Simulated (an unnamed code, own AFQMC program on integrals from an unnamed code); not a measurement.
# SiNF (singlet): quantum Monte Carlo beside coupled cluster at distance F1–Si2 = 2.138 Å, cc-pVDZ, part 2 of 2

unnamed code, Gaussian basis, and an in-house AFQMC program on its integrals; all values are calculated; cc-pVDZ, frozen cores. The steps go on from the part before.

### 11 UHF

The input, in.yaml:

```yaml
crystal:
  periodic: [false, false, false]
  atoms:
    - {symbol: F, position_ang: [0.000000, 0.000000, 1.944467]}
    - {symbol: Si, position_ang: [0.000000, 0.000000, -0.193533]}
    - {symbol: N, position_ang: [0.000000, 0.000000, -1.750933]}
basis:
  gaussian: {orbitals: cc-pVDZ}
magnetization: {spin_polarized: true, initial_magnetization: 0}
hamiltonian: {xc: hf}
output: {orbitals: {seedname: orbitals}}
```

Started as:

```sh
dft run in.yaml --threads 1 --pin off --events-out ev --progress --plain --max-ram 1382MiB
```

The program printed:

```text
Functional definition: HF
  name "HF"
  cite "Fock, Z. Phys. 61, 126 (1930) doi:10.1007/BF01340294"
  parent pbe
  exchange = exact_x
  correlation = 0
450 factors; integrals over basis functions are off by at most 7.5e-4 eV
mean field evaluation 1: about -12039.0129 eV, gradient 3.2e1 eV
mean field evaluation 2: about -12039.0610 eV, gradient 3.2e1 eV
mean field evaluation 4: about -12043.6132 eV, gradient 7.5e0 eV
mean field evaluation 8: about -12043.8526 eV, gradient 5.3e-1 eV
mean field evaluation 16: about -12043.8641 eV, gradient 1.7e-5 eV
mean field evaluation 32: about -12044.5543 eV, gradient 1.9e0 eV
mean field evaluation 64: about -12044.7989 eV, gradient 3.0e0 eV
mean field evaluation 96: about -12045.1056 eV, gradient 7.9e-1 eV
mean field evaluation 128: about -12045.2231 eV, gradient 5.0e-1 eV
mean field evaluation 160: about -12043.2582 eV, gradient 2.6e0 eV
mean field evaluation 192: about -12042.8727 eV, gradient 9.1e-1 eV
mean field evaluation 224: about -12040.3012 eV, gradient 2.2e1 eV
mean field evaluation 256: about -12042.9837 eV, gradient 4.8e-1 eV
mean field evaluation 288: about -12043.8346 eV, gradient 1.2e0 eV
mean field evaluation 320: about -12042.4000 eV, gradient 5.2e0 eV
mean field evaluation 352: about -12030.7539 eV, gradient 1.4e1 eV
mean field -12045.25198463 eV, -442.6548458700 hartree, gradient 3.1e-5 eV, S^2 1.413969; 10 other end points of the search recorded, 0 dependent functions left out
reference -12045.25198463 eV, -442.6548458700 hartree; 15, 15 occupied and 31, 31 virtual orbitals, 450 factors
Total energy: -12045.25198463 eV, -442.6548458700 hartree
```

It took 2.8 s on 1 thread of Arm Neoverse V1, shared host.

From the report: ⟨S²⟩ of the determinant 1.414 (pure singlet: 0.00). The determinant of HF (⟨S²⟩ 1.41) is far from a pure spin state, so its energy mixes those of several spin states; that is harmless only where they are near-degenerate.

### 12 CCSD(T) on UHF

in.yaml: that of step 11 with these lines changed.

```diff
@@ -9,3 +9,2 @@
 magnetization: {spin_polarized: true, initial_magnetization: 0}
-hamiltonian: {xc: hf}
-output: {orbitals: {seedname: orbitals}}
+correlation: {method: ccsd_t, electrons: outside_noble_gas, hamiltonian_folder: ham}
```

Same command.

The program printed:

```text
Functional definition: HF
  name "HF"
  cite "Fock, Z. Phys. 61, 126 (1930) doi:10.1007/BF01340294"
  parent pbe
  exchange = exact_x
  correlation = 0
450 factors; integrals over basis functions are off by at most 7.5e-4 eV
mean field evaluation 1: about -12039.0129 eV, gradient 3.2e1 eV
mean field evaluation 2: about -12039.0610 eV, gradient 3.2e1 eV
mean field evaluation 4: about -12043.6132 eV, gradient 7.5e0 eV
mean field evaluation 8: about -12043.8526 eV, gradient 5.3e-1 eV
mean field evaluation 16: about -12043.8641 eV, gradient 3.9e-6 eV
mean field evaluation 32: about -12045.2520 eV, gradient 2.8e-6 eV
mean field evaluation 64: about -12044.4050 eV, gradient 6.0e0 eV
mean field evaluation 96: about -12043.8625 eV, gradient 1.6e-1 eV
mean field evaluation 128: about -12044.8446 eV, gradient 1.6e-6 eV
mean field evaluation 160: about -12044.8940 eV, gradient 6.8e-1 eV
mean field evaluation 192: about -12044.8217 eV, gradient 6.9e-1 eV
mean field evaluation 224: about -12045.2354 eV, gradient 4.9e-1 eV
mean field evaluation 256: about -12045.2029 eV, gradient 7.6e-1 eV
mean field evaluation 288: about -12044.8446 eV, gradient 2.4e-6 eV
mean field evaluation 320: about -12045.2513 eV, gradient 2.1e-1 eV
mean field evaluation 352: about -12044.8446 eV, gradient 8.1e-3 eV
mean field evaluation 384: about -12035.9744 eV, gradient 2.6e1 eV
mean field evaluation 416: about -12044.6170 eV, gradient 3.7e-1 eV
mean field evaluation 448: about -12039.4168 eV, gradient 5.0e-1 eV
mean field evaluation 480: about -12042.3094 eV, gradient 1.4e0 eV
mean field evaluation 512: about -12043.0837 eV, gradient 6.1e-1 eV
mean field evaluation 544: about -12044.8446 eV, gradient 6.6e-4 eV
mean field evaluation 576: about -12042.8172 eV, gradient 2.8e0 eV
mean field evaluation 608: about -12042.9199 eV, gradient 1.3e0 eV
mean field evaluation 640: about -12043.1163 eV, gradient 3.8e-1 eV
mean field evaluation 672: about -12039.4191 eV, gradient 3.7e-1 eV
mean field evaluation 704: about -12044.8369 eV, gradient 8.3e-1 eV
mean field evaluation 736: about -12044.8440 eV, gradient 3.5e-1 eV
mean field evaluation 768: about -12042.3652 eV, gradient 1.4e-1 eV
mean field evaluation 800: about -12044.9721 eV, gradient 4.9e-1 eV
mean field evaluation 832: about -12045.1730 eV, gradient 1.9e0 eV
mean field evaluation 864: about -12042.8217 eV, gradient 9.1e0 eV
mean field evaluation 896: about -12040.6426 eV, gradient 7.5e-1 eV
mean field evaluation 928: about -12044.9320 eV, gradient 8.6e-1 eV
mean field evaluation 960: about -12045.1062 eV, gradient 3.2e-1 eV
mean field evaluation 992: about -12041.0022 eV, gradient 1.0e0 eV
mean field evaluation 1024: about -12041.7491 eV, gradient 1.0e1 eV
mean field evaluation 1056: about -12040.2044 eV, gradient 3.8e-3 eV
mean field evaluation 1088: about -12044.4153 eV, gradient 1.5e0 eV
mean field evaluation 1120: about -12044.8311 eV, gradient 3.2e-1 eV
mean field evaluation 1152: about -12042.9556 eV, gradient 5.4e-1 eV
mean field evaluation 1184: about -12043.0362 eV, gradient 3.3e-1 eV
mean field evaluation 1216: about -12043.1263 eV, gradient 4.5e-2 eV
mean field evaluation 1248: about -12042.8648 eV, gradient 2.7e0 eV
mean field evaluation 1280: about -12042.9580 eV, gradient 3.8e-1 eV
mean field evaluation 1312: about -12040.1295 eV, gradient 1.2e-1 eV
mean field evaluation 1344: about -12041.0667 eV, gradient 1.4e0 eV
mean field evaluation 1376: about -12039.1267 eV, gradient 2.2e1 eV
mean field evaluation 1408: about -12040.6771 eV, gradient 1.5e-1 eV
mean field evaluation 1440: about -12040.1407 eV, gradient 1.9e-1 eV
mean field evaluation 1472: about -12037.6745 eV, gradient 6.2e0 eV
mean field evaluation 1504: about -12043.0848 eV, gradient 9.1e-1 eV
mean field evaluation 1536: about -12042.3672 eV, gradient 3.2e-2 eV
mean field evaluation 1568: about -12042.9390 eV, gradient 2.0e0 eV
mean field evaluation 1600: about -12042.9454 eV, gradient 5.8e-1 eV
mean field evaluation 1632: about -12034.3995 eV, gradient 2.4e1 eV
mean field evaluation 1664: about -12042.1125 eV, gradient 1.6e1 eV
mean field evaluation 1696: about -12044.8446 eV, gradient 1.6e-6 eV
mean field -12045.25198463 eV, -442.6548458700 hartree, gradient 2.8e-6 eV, S^2 1.413968; 26 other end points of the search recorded, 0 dependent functions left out
determinant -12045.25198463 eV, -442.6548458700 hartree, with singles and doubles -12057.08050407 eV, -443.0895359418 hartree
determinant -12044.84457044 eV, -442.6398736748 hartree, with singles and doubles -12055.97754389 eV, -443.0490029027 hartree
determinant -12044.61973871 eV, -442.6316112611 hartree, with singles and doubles -12057.03319089 eV, -443.0877972146 hartree
determinant -12043.33770891 eV, -442.5844975348 hartree, with singles and doubles -12054.27077436 eV, -442.9862802796 hartree
determinant -12043.12649618 eV, -442.5767356102 hartree, with singles and doubles -12053.55027683 eV, -442.9598024838 hartree
determinant -12043.08868410 eV, -442.5753460421 hartree, with singles and doubles -12053.52418814 eV, -442.9588437422 hartree
determinant -12042.93735140 eV, -442.5697846677 hartree, with singles and doubles -12054.50878527 eV, -442.9950270193 hartree
determinant -12042.36724011 eV, -442.5488334642 hartree, with singles and doubles -12053.34049949 eV, -442.9520933085 hartree
determinant -12045.25198463 eV, -442.6548458700 hartree, with singles and doubles -12057.20500790 eV, -443.0941113734 hartree
determinant -12044.61973871 eV, -442.6316112611 hartree, with singles and doubles -12057.34142188 eV, -443.0991244946 hartree
determinant -12043.86407754 eV, -442.6038412255 hartree, with singles and doubles -12057.31570873 eV, -443.0981795536 hartree
7 core orbitals not correlated: weight in the atoms' cores, before any rotation towards them, 1.000 or more for the frozen orbitals, at most 0.000 for the correlated occupied ones
reference -12045.25198463 eV, -442.6548458700 hartree; 8, 8 occupied and 31, 31 virtual orbitals, 450 factors
second order -10.25369759 eV of doubles, -0.00000000 eV of singles
cycle   1  -11.95302189 eV  change    1.4e-6 eV  update   2.9e-6
perturbative correction -0.58048722 eV, -0.0213325120 hartree
WARN: the results are in doubt because among natural orbitals full CI differs from the method by -0.247 eV
Total energy: -12057.78549375 eV, -443.1154438346 hartree
In doubt: among natural orbitals full CI differs from the method by -0.247 eV
```

Wall time 22 s (1 thread of Arm Neoverse V1, shared host).

From the report: ⟨S²⟩ of the determinant 1.414 (pure singlet: 0.00); correlation -12.5335 eV; T1 0.095; largest double amplitude 0.11. The determinant of CCSD(T) (⟨S²⟩ 1.41) is far from a pure spin state, so its energy mixes those of several spin states; high orders of coupled cluster remove much of that, low ones don't. Mind the lines of doubt at the end of the log.

This run also writes the integrals to the folder ham.

### 13 Phaseless AFQMC, CISD trial on UHF

It reads the integrals that the CCSD(T) run on this determinant wrote.

Started as:

```sh
afqmc ham --method phaseless --trial cisd --walkers 60 --populations 1 --least-time 40 --time-step 0.005 --steps-per-block 50 --equilibration-blocks 40 --max-blocks 300 --target-error 0.00096 --factor-cut 1e-05 --start spin_pure --seed 736 --release-times 0.24,0.51,0.99,1.62,2.4 --release-step 0.03 --release-every 4 --taylor-order 6
```

The program printed:

```text
orbitals 39  electrons 8 8  factors 277 of 450
reference energy -442.65484587 Eh
CCSD correlation -0.43926514 Eh in 19 cycles, weight of the determinant in the CISD state 0.6099
energy of the start -442.935551 Eh
 block  time / (1/Eh)  mean weight  energy / Eh
     1     0.250  0.9980  -443.021640
     2     0.500  1.0015  -443.062475
     3     0.750  0.9980  -443.097099
     4     1.000  1.0035  -443.090823
     5     1.250  1.0011  -443.089050
     6     1.500  1.0010  -443.126591
     7     1.750  1.0029  -443.131777
     8     2.000  1.0014  -443.137629
     9     2.250  0.9986  -443.141060
    10     2.500  0.9974  -443.163042
    17     4.250  1.0005  -443.120621
    25     6.250  0.9980  -443.111580
    33     8.250  1.0014  -443.133057
    41    10.250  1.0036  -443.105377
    49    12.250  0.9997  -443.101313
    57    14.250  1.0016  -443.119340
    65    16.250  1.0022  -443.112964
    73    18.250  1.0019  -443.137888
    81    20.250  1.0013  -443.105467
    89    22.250  1.0026  -443.175416
    97    24.250  0.9979  -443.166900
   105    26.250  0.9948  -443.122733
   113    28.250  0.9986  -443.156479
   121    30.250  0.9978  -443.120095
   129    32.250  0.9973  -443.138242
   137    34.250  0.9996  -443.127448
   145    36.250  1.0005  -443.137951
   153    38.250  1.0007  -443.154421
   161    40.250  0.9990  -443.114602
   169    42.250  0.9996  -443.132201
   177    44.250  1.0005  -443.098768
   185    46.250  1.0028  -443.156305
   193    48.250  0.9990  -443.116637
   201    50.250  1.0037  -443.102439
   209    52.250  0.9963  -443.085900
   217    54.250  1.0037  -443.135882
   225    56.250  0.9997  -443.165051
   233    58.250  0.9989  -443.094689
   241    60.250  1.0013  -443.164790
   249    62.250  1.0035  -443.120113
   257    64.250  0.9996  -443.132033
   265    66.250  0.9965  -443.146964
   273    68.250  1.0021  -443.159078
   281    70.250  1.0008  -443.109370
   289    72.250  1.0021  -443.134186
   297    74.250  0.9975  -443.196733
   305    76.250  1.0014  -443.093937
   313    78.250  1.0008  -443.159337
   321    80.250  1.0013  -443.181206
   329    82.250  1.0000  -443.118320
   337    84.250  1.0020  -443.142884
blocks merged  error / Eh  count
     1  0.001471  300
     2  0.001842  150
     4  0.002164  75
     8  0.002586  37
    16  0.002800  18
    32  0.003588  9
released: time / (1/Eh)  energy / Eh  error  mean overlap
  0.24  -443.127486  0.002880  1.0156
  0.51  -443.127993  0.002782  1.0095
  0.99  -443.126128  0.004052  1.0288
  1.62  -443.128461  0.004279  1.0362
  2.40  -443.131174  0.008081  1.0218
energy -443.128192 +/- 0.002800 Eh
```

Hardware: 1 thread of Arm Neoverse V1, shared host.

Energy -12058.1324 ± 0.0762 eV. Caveats: constraint bias not in the error; error above the target; large difference. The error still grows with block length (0.0704 to 0.0976 eV), so the bar may be too small.

### 14 Phaseless AFQMC, single-determinant trial on UHF

It reads the integrals that the CCSD(T) run on this determinant wrote.

Started as:

```sh
afqmc ham --method phaseless --trial hf --walkers 120 --populations 1 --least-time 40 --time-step 0.005 --steps-per-block 20 --equilibration-blocks 160 --max-blocks 600 --target-error 0.00288 --factor-cut 1e-05 --start spin_pure --seed 6879 --taylor-order 6
```

The program printed:

```text
orbitals 39  electrons 8 8  factors 277 of 450
reference energy -442.65484587 Eh
CCSD correlation -0.43926514 Eh in 19 cycles, weight of the determinant in the CISD state 0.6099
energy of the start -442.686075 Eh
 block  time / (1/Eh)  mean weight  energy / Eh
     1     0.100  1.0052  -442.817887
     2     0.200  1.0033  -442.919076
     3     0.300  1.0034  -442.992954
     4     0.400  1.0052  -442.987785
     5     0.500  1.0025  -443.004727
     6     0.600  1.0020  -443.031356
     7     0.700  1.0035  -443.060875
     8     0.800  0.9998  -443.073652
     9     0.900  1.0004  -443.063557
    10     1.000  1.0009  -443.127284
    20     2.000  0.9995  -443.159301
    39     3.900  0.9979  -443.115975
    58     5.800  0.9978  -443.087751
    77     7.700  1.0024  -443.064179
    96     9.600  1.0012  -443.144135
   115    11.500  0.9982  -443.115183
   134    13.400  0.9983  -443.131161
   153    15.300  0.9998  -443.158371
   172    17.200  1.0022  -443.180785
   191    19.100  1.0006  -443.134354
   210    21.000  0.9983  -443.131163
   229    22.900  0.9990  -443.129550
   248    24.800  0.9993  -443.138594
   267    26.700  0.9990  -443.115041
   286    28.600  1.0031  -443.082065
   305    30.500  1.0041  -443.136845
   324    32.400  1.0014  -443.096114
   343    34.300  0.9991  -443.162416
   362    36.200  0.9977  -443.165192
   381    38.100  1.0027  -443.126715
   400    40.000  1.0017  -443.101111
   419    41.900  1.0013  -443.126119
   438    43.800  1.0002  -443.123898
   457    45.700  1.0050  -443.069426
   476    47.600  0.9975  -443.120752
   495    49.500  0.9996  -443.158946
   514    51.400  1.0025  -443.124498
   533    53.300  1.0029  -443.158473
   552    55.200  0.9984  -443.162754
   571    57.100  1.0002  -443.142686
   590    59.000  0.9988  -443.119620
   609    60.900  0.9983  -443.130844
   628    62.800  1.0030  -443.189387
   647    64.700  0.9998  -443.140946
   666    66.600  0.9993  -443.171770
   685    68.500  0.9998  -443.142319
   704    70.400  0.9971  -443.061832
   723    72.300  0.9977  -443.095471
   742    74.200  1.0005  -443.086424
blocks merged  error / Eh  count
     1  0.001406  600
     2  0.001821  300
     4  0.002333  150
     8  0.002949  75
    16  0.003503  37
    32  0.004492  18
    64  0.005763  9
energy -443.119788 +/- 0.004492 Eh
```

Hardware: 1 thread of Arm Neoverse V1, shared host.

Energy -12057.9037 ± 0.1222 eV. The run doesn't count as converged. Caveats: constraint bias not in the error; error not settled; error above the target; large difference. The error still grows with block length (0.0953 to 0.1568 eV), so the bar may be too small.

### 15 AFQMC on the ladder

On the RHF determinant, counted from CCSD(T) (a yardstick, not exact):

| level | energy (eV) | from CCSD(T) (kJ/mol) | statistical error (kJ/mol) |
| --- | --- | --- | --- |
| HF | -12043.8641 | +1374.5 |  |
| MP2 | -12057.7248 | +37.2 |  |
| CCSD | -12057.3166 | +76.6 |  |
| CCSD(T) | -12058.1101 | 0.0 |  |
| Phaseless AFQMC, CISD trial, step 0.005, 60 walkers | -12058.1213 | -1.1 | 7.4 |

On the UHF determinant, counted from CCSD(T) (a yardstick, not exact):

| level | energy (eV) | from CCSD(T) (kJ/mol) | statistical error (kJ/mol) |
| --- | --- | --- | --- |
| HF | -12045.2520 | +1209.3 |  |
| MP2 | -12055.5057 | +220.0 |  |
| CCSD | -12057.2050 | +56.0 |  |
| CCSD(T) | -12057.7855 | 0.0 |  |
| Phaseless AFQMC, CISD trial, step 0.005, 60 walkers | -12058.1324 | -33.5 | 7.4 |

The functionals' totals stand on their own zeros and serve differences with other points: PBE -12072.283 eV; r2SCAN -12077.450 eV; PBE0 -12072.087 eV; B3LYP -12080.367 eV; wB97M-V -12078.178 eV; B2PLYP -12073.116 eV.

### 16 Outcome

What follows sums up all 2 parts.

```
                                       quantity               value
Phaseless AFQMC, CISD trial on RHF from CCSD(T)   -1.1 ± 7.4 kJ/mol
Phaseless AFQMC, CISD trial on UHF from CCSD(T)  -33.5 ± 7.4 kJ/mol
```

On RHF the phaseless walk with the CISD trial lies -1.1 kJ/mol from CCSD(T), within three error bars. On UHF the phaseless walk with the CISD trial lies -33.5 kJ/mol from CCSD(T), 5 times its error bar. Error bars are statistical and leave out the constraint, the time step and what remains of the start.
